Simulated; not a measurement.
TiAl (L1₀ or tetragonal B2): measured values beside static-lattice DFT from the program (plane waves, PAW), each functional on its own relaxed cell.

Basis and source of the measured values:
- c, ΔH_f: temperature not stated; as given in Rajendra R. Zope, Y. Mishin, Physical review. B, Condensed matter (2003), arXiv:cond-mat/0306298

```
quantity        measured    LDA    PBE  r²SCAN
--------------  --------  -----  -----  ------
c (Å)              4.077  4.003  4.077   4.067
ΔH_f (eV/atom)     -0.38  -0.41  -0.40   -0.44
```

Where the basis is not the static lattice, differences also hold thermal and zero-point effects, which the calculations leave out.

All cells were relaxed under the symmetry of their starts (and spin orders); stability against distortions was not tested throughout. Rows with no word on spin ran without spin polarisation.

Potentials: the earlier of the program's two PAW sets. The files were generated under PBE; for other functionals the program regenerates the frozen cores, and for LDA and PBEsol the local potential too.

The program is a plane-wave DFT code.

Formation energies count from the lowest solids of the elements computed at the same level, not from gases.
